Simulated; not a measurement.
# B₂ (triplet): trial inputs and their diagnosis at distance B1–B2 = 1.695 Å

1 input is run for B₂ (triplet) as typed; the log has to tell whether the result can be used and what must change.

Program: an electronic-structure code, Gaussian basis. Level of theory: the settings change from run to run. These are calculated values, not measurements.

16 further runs of the same task are left out: 8 that didn't finish, 8 set aside as unsound or not needed.

## (1) The system

The geometry derives from a PBE0/def2-TZVP stationary point (not a proven minimum). One bond is set to the value named and the two fragments are kept rigid.

2 atoms, charge 0, spin multiplicity 3.

Atoms are counted from 1 here; the program's logs count them from 0.

Bond lengths: B1–B2 1.695 Å.

Coordinates:

| atom | x (Å) | y (Å) | z (Å) |
| --- | --- | --- | --- |
| B1 | 0.0000 | 0.0000 | 0.0000 |
| B2 | 0.0000 | 0.0000 | 1.6950 |

## (2) Attempt 1

in.yaml

```yaml
crystal:
  periodic: [false, false, false]
  atoms:
    - {symbol: B, position_ang: [0.000000, 0.000000, 0.000000]}
    - {symbol: B, position_ang: [0.000000, 0.000000, 1.695000]}
basis:
  gaussian: {orbitals: def2-TZVPP}
magnetization: {spin_polarized: false, initial_magnetization: 2}
correlation: {method: fci, electrons: all}
accuracy: high
output: {forces: true}
```

Command:

```bash
$ dft run in.yaml --threads 1 --pin off --events-out ev --progress --plain --max-ram 2393MiB
```

Log:

```text
Functional definition: HF
  name "HF"
  cite "Fock, Z. Phys. 61, 126 (1930) doi:10.1007/BF01340294"
  parent pbe
  exchange = exact_x
  correlation = 0
884 factors; integrals over basis functions are off by at most 3.5e-9 eV
mean field evaluation 1: about -1335.4485 eV, gradient 4.9e0 eV
mean field evaluation 2: about -1335.4508 eV, gradient 4.9e0 eV
mean field evaluation 4: about -1335.7775 eV, gradient 6.3e-1 eV
mean field evaluation 8: about -1335.7818 eV, gradient 2.9e-4 eV
mean field evaluation 16: about -1335.8333 eV, gradient 4.3e-1 eV
mean field evaluation 32: about -1336.4990 eV, gradient 1.7e-8 eV
mean field evaluation 64: about -1336.3484 eV, gradient 5.8e-1 eV
mean field evaluation 96: about -1336.3471 eV, gradient 1.6e-2 eV
mean field evaluation 128: about -1335.2357 eV, gradient 4.8e-4 eV
mean field evaluation 160: about -1335.7818 eV, gradient 1.4e-8 eV
mean field -1336.49901316 eV, -49.1154328222 hartree, gradient 1.9e-8 eV, S^2 2.000000; 15 other end points of the search recorded, 0 dependent functions left out
mean field evaluation 192: about -1337.1906 eV, gradient 1.7e-4 eV
mean field evaluation 224: about -1336.3471 eV, gradient 3.6e-8 eV
unrestricted determinant -1337.19055955 eV, -49.1408466830 hartree, S^2 2.8763
reference -1336.34705812 eV, -49.1098485772 hartree; 6, 4 occupied and 56, 58 virtual orbitals, 884 factors
Error: with vectors over 5234233748174 determinants and the model space of their search the run needs 493339.80 GiB of the host's memory, and 2.33 GiB are given
refused for memory
```

It took 5 s on 1 thread of Arm Neoverse V1, shared host; peak memory 0.55 GiB.

What is wrong: The run was refused for memory. The method is too large for the memory allowed. Cure: freeze cores, shrink the basis or take a lower level.

## (3) Summary

| attempt | level | ended | cause | time |
| --- | --- | --- | --- | --- |
| 1 | FCI/def2-TZVPP | out of memory | the method is too large for the memory allowed | 5 s |

1 out of memory.
